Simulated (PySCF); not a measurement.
**UB3LYP/6-31G(d) (spherical functions) run of OH (SMILES [OH])**

What is the vertical electron affinity of OH at UB3LYP/6-31G* (spherical functions)? 

The calculation is run with PySCF 2.14.0.

2 further runs of the same task are left out: 2 set aside as unsound or not needed.

## 1. Starting point

OH: 2 atoms, total charge 0, spin state doublet. SMILES: `[OH]`. Geometry: relaxed at PBE0-D4/def2-TZVP.

Bond lengths: O1–H2 0.973 Å.

## 2. The energy at UB3LYP/6-31G(d) (spherical functions)

Input file calc.py:

```python
from pyscf import gto, dft

system = gto.M(
    atom='''
O      0.415880    -0.133150     0.214550
H     -0.415880     0.133150    -0.214550
''',
    max_memory=1860,
    spin=1,
    verbose=3,
    basis='6-31g*',
)

calc0 = dft.UKS(system)
calc0.xc = 'b3lyp'
calc0.grids.level = 5
calc0.conv_tol = 1e-10
calc0.kernel()
if not calc0.converged:
    calc0 = calc0.newton().run(calc0.mo_coeff, calc0.mo_occ)

etot = calc0.e_tot
print(f'total energy: {etot:.8f} hartree')
```

The run is started by

```bash
$ OMP_NUM_THREADS=1 python calc.py
```

Log:

```text
WARN: HOMO -0.389492977896302 >= LUMO -0.389492977896303

converged SCF energy = -75.7214524991328  <S^2> = 0.75190485  2S+1 = 2.0019039
total energy: -75.72145250 hartree
```

Run time: 1.6 s. Hardware: 1 thread of Arm Neoverse V2, shared host; peak memory 0.17 GiB.

## 3. The singlet anion

Input file input.py:

```python
from pyscf import gto, dft

mol = gto.M(
    atom='''
O      0.785899    -0.251617     0.405441
H     -0.785899     0.251617    -0.405441
''',
    basis='6-31g*',
    unit='bohr',
    spin=0,
    charge=-1,
    verbose=4,
    max_memory=1860,
)

myscf = dft.RKS(mol, xc='b3lyp')
myscf.grids.level = 5
myscf.conv_tol = 1e-10
myscf.kernel()
if not myscf.converged:
    myscf = myscf.newton().run(myscf.mo_coeff, myscf.mo_occ)

e_tot = myscf.e_tot
print('E = %.10f Eh' % e_tot)
```

The run is started by

```bash
$ OMP_NUM_THREADS=1 python input.py
```

Log:

```text
PySCF version 2.14.0

[INPUT] num. atoms = 2
[INPUT] num. electrons = 10
[INPUT] charge = -1
[INPUT] spin (= nelec alpha-beta = 2S) = 0
[INPUT] symmetry False subgroup None
[INPUT] Mole.unit = bohr
[INPUT] Symbol           X                Y                Z      unit          X                Y                Z       unit  Magmom
[INPUT]  1 O      0.415879840885  -0.133149982280   0.214550137573 AA    0.785899000000  -0.251617000000   0.405441000000 Bohr   0.0
[INPUT]  2 H     -0.415879840885   0.133149982280  -0.214550137573 AA   -0.785899000000   0.251617000000  -0.405441000000 Bohr   0.0

nuclear repulsion = 4.35057495881175
number of shells = 8
number of NR pGTOs = 31
number of NR cGTOs = 16
basis = 6-31g*
ecp = {}

******** <class 'pyscf.dft.rks.RKS'> ********
method = RKS
initial guess = minao
damping factor = 0
level_shift factor = 0
DIIS = <class 'pyscf.scf.diis.CDIIS'>
diis_start_cycle = 1
diis_space = 8
diis_damp = 0
SCF conv_tol = 1e-10
SCF conv_tol_grad = None
SCF max_cycles = 50
direct_scf = True
direct_scf_tol = 1e-13
XC library pyscf.dft.libxc version 7.0.0
    S. Lehtola, C. Steigemann, M. J.T. Oliveira, and M. A.L. Marques.,  SoftwareX 7, 1–5 (2018)
XC functionals = b3lyp
    P. J. Stephens, F. J. Devlin, C. F. Chabalowski, and M. J. Frisch.,  J. Phys. Chem. 98, 11623 (1994)
radial grids:
    Treutler-Ahlrichs [JCP 102, 346 (1995); DOI:10.1063/1.469408] (M4) radial grids

becke partition: Becke, JCP 88, 2547 (1988); DOI:10.1063/1.454033
pruning grids: <function nwchem_prune>
grids dens level: 5
symmetrized grids: False
atomic radii adjust function: <function treutler_atomic_radii_adjust>
small_rho_cutoff = 0
Set gradient conv threshold to 1e-05
Initial guess from minao.
tot grids = 66520
init E= -75.604892691922
  HOMO = -0.389492997013351  LUMO = 0.0570619692288687  gap/eV = 12.15138
cycle= 1 E= -75.4946657187333  delta_E= 0.11  |g|= 1.07  |ddm|= 1.04
  HOMO = 0.414169412518493  LUMO = 0.497531561276575  gap/eV = 2.26840
cycle= 2 E= -75.2544767751338  delta_E= 0.24  |g|= 1.51  |ddm|= 2.47
  HOMO = 0.157408098193232  LUMO = 0.415998952602372  gap/eV = 7.03662
cycle= 3 E= -75.7164817471888  delta_E= -0.462  |g|= 0.0197  |ddm|= 1.74
  HOMO = 0.166327859966524  LUMO = 0.419283367270859  gap/eV = 6.88327
cycle= 4 E= -75.7166172245118  delta_E= -0.000135  |g|= 0.00488  |ddm|= 0.0467
  HOMO = 0.165236100517852  LUMO = 0.419624669930142  gap/eV = 6.92227
cycle= 5 E= -75.7166218668906  delta_E= -4.64e-06  |g|= 0.000851  |ddm|= 0.00485
  HOMO = 0.165016531257788  LUMO = 0.419482761278853  gap/eV = 6.92438
cycle= 6 E= -75.7166220043151  delta_E= -1.37e-07  |g|= 8.49e-05  |ddm|= 0.000518
  HOMO = 0.165000492952885  LUMO = 0.41947755753044  gap/eV = 6.92467
cycle= 7 E= -75.7166220055979  delta_E= -1.28e-09  |g|= 9.91e-06  |ddm|= 5.78e-05
  HOMO = 0.164998319565821  LUMO = 0.419478268004259  gap/eV = 6.92475
cycle= 8 E= -75.716622005618  delta_E= -2.01e-11  |g|= 1.67e-07  |ddm|= 9.62e-06
  HOMO = 0.164998331475164  LUMO = 0.419478270850515  gap/eV = 6.92475
Extra cycle  E= -75.7166220056182  delta_E= -2.27e-13  |g|= 5.84e-08  |ddm|= 1.13e-07
converged SCF energy = -75.7166220056182
E = -75.7166220056 Eh
```

Run time: 1.1 s. Hardware: 1 thread of Arm Neoverse V2, shared host; peak memory 0.15 GiB.

## 4. Outcome

Level: UB3LYP/6-31G* (spherical functions).

| quantity | value |
| --- | --- |
| doublet OH: total energy | -75.72145 Eh |
| doublet OH: dipole moment | 1.76 D |
| doublet OH: HOMO energy (highest over α and β) | -8.20 eV |
| doublet OH: LUMO energy (lowest over α and β) | -4.16 eV |
| doublet OH: ⟨S²⟩ | 0.752 |
| singlet anion: total energy | -75.71662 Eh |
| singlet anion: HOMO energy | 4.49 eV |
| singlet anion: LUMO energy | 11.41 eV |
| singlet anion: HOMO–LUMO gap (to an unbound level, set by the basis) | 6.92 eV |
| vertical electron affinity (to the singlet anion) | -0.131 eV |

What this shows: The anion lies 0.13 eV (3.0 kcal/mol) above the neutral: the electron isn't bound at this level, and such a value depends on the basis. Without diffuse functions anions come out too high. The HOMO (singlet anion) lies at positive energy, 4.49 eV; only total energies tell whether the electron is bound.
